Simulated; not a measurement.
**SiH5 (doublet): one geometry, many settings at distance H1–H2 along a hydrogen transfer = 1.392 Å**

Aim: run SiH5 (doublet) at one geometry under a spread of methods and options, and see what each costs and gives.

The runs use an electronic-structure code, Gaussian basis; the settings change from run to run.

6 further runs of the same task are left out: 1 for a mislabelled method, 4 that didn't finish, 1 set aside as unsound or not needed.

## (1) The geometry

The geometry derives from fragments relaxed apart (PBE0/def2-TZVP) and kept rigid, so it is no stationary point. A hydrogen atom is moved between rigid fragments.

6 atoms, charge 0, spin multiplicity 2.

Atoms are counted from 1 here; the program's logs count them from 0.

Bond lengths: H2–Si3 1.440 Å, Si3–H4 1.486 Å, Si3–H5 1.486 Å, Si3–H6 1.486 Å. Angles: H2–Si3–H4 107.6°, H2–Si3–H5 107.6°, H2–Si3–H6 107.6°, H4–Si3–H5 111.3°, H4–Si3–H6 111.3°, H5–Si3–H6 111.3°.

## (2) MRCISD+Q(3,5)/STO-3G

Input file in.yaml:

```yaml
crystal:
  periodic: [false, false, false]
  atoms:
    - {symbol: H, position_ang: [-2.743086, 0.000000, -0.000002]}
    - {symbol: H, position_ang: [-1.351086, 0.000000, -0.000001]}
    - {symbol: Si, position_ang: [0.088914, 0.000000, 0.000000]}
    - {symbol: H, position_ang: [0.538887, -1.416253, 0.000001]}
    - {symbol: H, position_ang: [0.538888, 0.708126, -1.226511]}
    - {symbol: H, position_ang: [0.538887, 0.708127, 1.226511]}
basis:
  gaussian: {orbitals: STO-3G}
magnetization: {spin_polarized: false, initial_magnetization: 1}
correlation: {method: fic_mrcisd_q, electrons: outside_noble_gas, active_space: {window: {electrons: 3, orbitals: 5}}}
```

Run with:

```sh
$ dft run in.yaml --threads 1 --pin off --events-out ev --progress --plain --max-ram 2393MiB
```

The program printed:

```text
Functional definition: HF
  name "HF"
  cite "Fock, Z. Phys. 61, 126 (1930) doi:10.1007/BF01340294"
  parent pbe
  exchange = exact_x
  correlation = 0
154 factors; integrals over basis functions are off by at most 3.8e-5 eV
mean field evaluation 1: about -7845.5119 eV, gradient 8.9e0 eV
mean field evaluation 2: about -7845.5379 eV, gradient 8.9e0 eV
mean field evaluation 4: about -7846.6810 eV, gradient 6.1e-1 eV
mean field evaluation 8: about -7846.6830 eV, gradient 4.6e-4 eV
mean field -7846.68295886 eV, -288.3602800655 hartree, gradient 2.6e-6 eV, S^2 0.750000; 0 other end points of the search recorded, 0 dependent functions left out
reference -7846.68295886 eV, -288.3602800655 hartree; 10, 9 occupied and 4, 5 virtual orbitals, 154 factors
state -7847.13953176 eV, -288.3770588099 hartree
contracted CI cycle   1: correlation 0.00000000 eV, 0.0000000000 hartree, residual 7.38e0 eV
contracted CI cycle   2: correlation -1.41018801 eV, -0.0518234535 hartree, residual 1.28e0 eV
contracted CI cycle   3: correlation -1.44757111 eV, -0.0531972570 hartree, residual 2.54e-1 eV
contracted CI cycle   4: correlation -1.44930226 eV, -0.0532608757 hartree, residual 7.25e-2 eV
contracted CI cycle   5: correlation -1.44943617 eV, -0.0532657966 hartree, residual 1.74e-2 eV
contracted CI cycle   6: correlation -1.44944347 eV, -0.0532660652 hartree, residual 3.79e-3 eV
contracted CI cycle   7: correlation -1.44944383 eV, -0.0532660782 hartree, residual 8.06e-4 eV
state -7847.13953176 eV, -288.3770588099 hartree; corrected -7848.64798717 eV, -288.4324935238 hartree
Total energy: -7848.64798717 eV, -288.4324935238 hartree
```

Wall time 0.45 s (1 thread of Arm Neoverse V1, shared host).

From the report: 28 determinants; active occupations 1.97, 1.00, 0.03, 0.00, 0.00.

## (3) HF/cc-pVDZ

in.yaml, as its differences from that of step 2:

```diff
@@ -10,4 +10,6 @@
 basis:
-  gaussian: {orbitals: STO-3G}
-magnetization: {spin_polarized: false, initial_magnetization: 1}
-correlation: {method: fic_mrcisd_q, electrons: outside_noble_gas, active_space: {window: {electrons: 3, orbitals: 5}}}
+  gaussian: {orbitals: cc-pVDZ}
+magnetization: {spin_polarized: true, initial_magnetization: 1}
+hamiltonian: {xc: hf}
+accuracy: high
+output: {orbitals: {seedname: orbitals}}
```

Launched as before.

The program printed:

```text
Functional definition: HF
  name "HF"
  cite "Fock, Z. Phys. 61, 126 (1930) doi:10.1007/BF01340294"
  parent pbe
  exchange = exact_x
  correlation = 0
963 factors; integrals over basis functions are off by at most 3.9e-9 eV
mean field evaluation 1: about -7936.9703 eV, gradient 8.6e0 eV
mean field evaluation 2: about -7936.9901 eV, gradient 8.6e0 eV
mean field evaluation 4: about -7938.2117 eV, gradient 9.8e-1 eV
mean field evaluation 8: about -7938.2354 eV, gradient 5.3e-4 eV
mean field -7938.23544749 eV, -291.7247719661 hartree, gradient 7.2e-8 eV, S^2 0.755428; 0 other end points of the search recorded, 0 dependent functions left out
reference -7938.23544749 eV, -291.7247719661 hartree; 10, 9 occupied and 33, 34 virtual orbitals, 963 factors
Total energy: -7938.23544749 eV, -291.7247719661 hartree
```

Wall time 0.51 s (1 thread of Arm Neoverse V1, shared host).

From the report: ⟨S²⟩ of the determinant 0.755 (pure doublet: 0.75).

## (4) MP2 on UHF/6-31G*

in.yaml, as its differences from that of step 3:

```diff
@@ -10,6 +10,5 @@
 basis:
-  gaussian: {orbitals: cc-pVDZ}
+  gaussian: {orbitals: "6-31G*"}
 magnetization: {spin_polarized: true, initial_magnetization: 1}
-hamiltonian: {xc: hf}
-accuracy: high
-output: {orbitals: {seedname: orbitals}}
+correlation: {method: mp2, electrons: valence}
+scf: {lower_state_search: off}
```

Launched as before.

The program printed:

```text
Functional definition: HF
  name "HF"
  cite "Fock, Z. Phys. 61, 126 (1930) doi:10.1007/BF01340294"
  parent pbe
  exchange = exact_x
  correlation = 0
these checks for a lower state are left out or cut short: stability, starts, cluster_reference, orbital_swaps, neighbouring_geometries, increment
325 factors; integrals over basis functions are off by at most 7.8e-4 eV
mean field evaluation 1: about -7936.5448 eV, gradient 8.4e0 eV
mean field evaluation 2: about -7936.5675 eV, gradient 8.4e0 eV
mean field evaluation 4: about -7937.7083 eV, gradient 8.4e-1 eV
mean field evaluation 8: about -7937.7254 eV, gradient 3.5e-4 eV
mean field -7937.72535952 eV, -291.7060265789 hartree, gradient 3.9e-6 eV, S^2 0.754811; 0 other end points of the search recorded, 0 dependent functions left out
5 core orbitals not correlated: weight in the atoms' cores, before any rotation towards them, 1.000 or more for the frozen orbitals, at most 0.000 for the correlated occupied ones
reference -7937.72535952 eV, -291.7060265789 hartree; 5, 4 occupied and 19, 20 virtual orbitals, 325 factors
second order -2.27213063 eV of doubles, -0.00000000 eV of singles
Total energy: -7939.99749015 eV, -291.7895258394 hartree
Checks for a lower state left out: stability, starts, cluster_reference, orbital_swaps, neighbouring_geometries, increment
```

Wall time 0.15 s (1 thread of Arm Neoverse V1, shared host).

From the report: ⟨S²⟩ of the determinant 0.755 (pure doublet: 0.75).

## (5) MRCISD+Q(relaxed)(3,2)/6-31G

in.yaml, as its differences from that of step 4:

```diff
@@ -10,5 +10,5 @@
 basis:
-  gaussian: {orbitals: "6-31G*"}
-magnetization: {spin_polarized: true, initial_magnetization: 1}
-correlation: {method: mp2, electrons: valence}
-scf: {lower_state_search: off}
+  gaussian: {orbitals: 6-31G}
+magnetization: {spin_polarized: false, initial_magnetization: 1}
+correlation: {method: fic_mrcisd_q_relaxed, electrons: valence, active_space: {window: {electrons: 3, orbitals: 2}, states: [{multiplicity: 2, weights: [0.5, 1]}], root: 0}}
+scf: {lower_state_search: full}
```

Same command.

The program printed:

```text
Functional definition: HF
  name "HF"
  cite "Fock, Z. Phys. 61, 126 (1930) doi:10.1007/BF01340294"
  parent pbe
  exchange = exact_x
  correlation = 0
506 factors; integrals over basis functions are off by at most 6.4e-8 eV
mean field evaluation 1: about -7935.3890 eV, gradient 8.6e0 eV
mean field evaluation 2: about -7935.3931 eV, gradient 8.6e0 eV
mean field evaluation 4: about -7936.3240 eV, gradient 6.1e-1 eV
mean field evaluation 8: about -7936.3290 eV, gradient 5.7e-7 eV
mean field evaluation 16: about -7929.8780 eV, gradient 2.6e1 eV
mean field evaluation 32: about -7936.3235 eV, gradient 1.9e-4 eV
mean field -7936.32896515 eV, -291.6547100322 hartree, gradient 2.0e-6 eV, S^2 0.750000; 3 other end points of the search recorded, 0 dependent functions left out
reference -7936.32896515 eV, -291.6547100322 hartree; 10, 9 occupied and 13, 14 virtual orbitals, 506 factors
state -7935.68356788 eV, -291.6309921200 hartree
state -7927.98216800 eV, -291.3479708946 hartree
contracted CI cycle   1: correlation 0.00000000 eV, 0.0000000000 hartree, residual 1.11e1 eV
contracted CI cycle   2: correlation -2.73213047 eV, -0.1004039428 hartree, residual 2.04e0 eV
contracted CI cycle   3: correlation -2.84976064 eV, -0.1047267721 hartree, residual 5.01e-1 eV
contracted CI cycle   4: correlation -2.85532271 eV, -0.1049311742 hartree, residual 1.14e-1 eV
contracted CI cycle   5: correlation -2.85568505 eV, -0.1049444901 hartree, residual 3.56e-2 eV
contracted CI cycle   6: correlation -2.85571850 eV, -0.1049457192 hartree, residual 8.31e-3 eV
contracted CI cycle   7: correlation -2.85572026 eV, -0.1049457839 hartree, residual 2.37e-3 eV
contracted CI cycle   8: correlation -2.85572039 eV, -0.1049457887 hartree, residual 6.37e-4 eV
state -7935.68356788 eV, -291.6309921200 hartree; corrected -7938.77492840 eV, -291.7445975236 hartree
contracted CI cycle   1: correlation 0.00000000 eV, 0.0000000000 hartree, residual 1.07e1 eV
contracted CI cycle   2: correlation -2.78219778 eV, -0.1022438825 hartree, residual 2.32e0 eV
contracted CI cycle   3: correlation -2.94920076 eV, -0.1083811290 hartree, residual 1.31e0 eV
contracted CI cycle   4: correlation -2.97955568 eV, -0.1094966515 hartree, residual 6.16e-1 eV
contracted CI cycle   5: correlation -2.97856723 eV, -0.1094603266 hartree, residual 4.42e-1 eV
contracted CI cycle   6: correlation -2.98572882 eV, -0.1097235104 hartree, residual 2.28e-1 eV
contracted CI cycle   7: correlation -2.98707663 eV, -0.1097730415 hartree, residual 8.60e-2 eV
contracted CI cycle   8: correlation -2.98730259 eV, -0.1097813452 hartree, residual 3.67e-2 eV
contracted CI cycle   9: correlation -2.98733140 eV, -0.1097824039 hartree, residual 1.36e-2 eV
contracted CI cycle  10: correlation -2.98734223 eV, -0.1097828021 hartree, residual 1.94e-2 eV
contracted CI cycle  11: correlation -2.98733850 eV, -0.1097826650 hartree, residual 5.11e-3 eV
contracted CI cycle  12: correlation -2.98733901 eV, -0.1097826837 hartree, residual 2.89e-3 eV
contracted CI cycle  13: correlation -2.98733918 eV, -0.1097826899 hartree, residual 6.03e-4 eV
contracted CI cycle  14: correlation -2.98733919 eV, -0.1097826903 hartree, residual 2.05e-4 eV
contracted CI cycle  15: correlation -2.98733919 eV, -0.1097826904 hartree, residual 7.83e-5 eV
state -7927.98216800 eV, -291.3479708946 hartree; corrected -7931.53382417 eV, -291.4784918515 hartree
Total energy: -7938.77492840 eV, -291.7445975236 hartree
```

It took 0.54 s on 1 thread of Arm Neoverse V1, shared host.

From the report: 2 determinants; active occupations (of the averaged states) 1.67, 1.33.

[end of part 1 of 2]
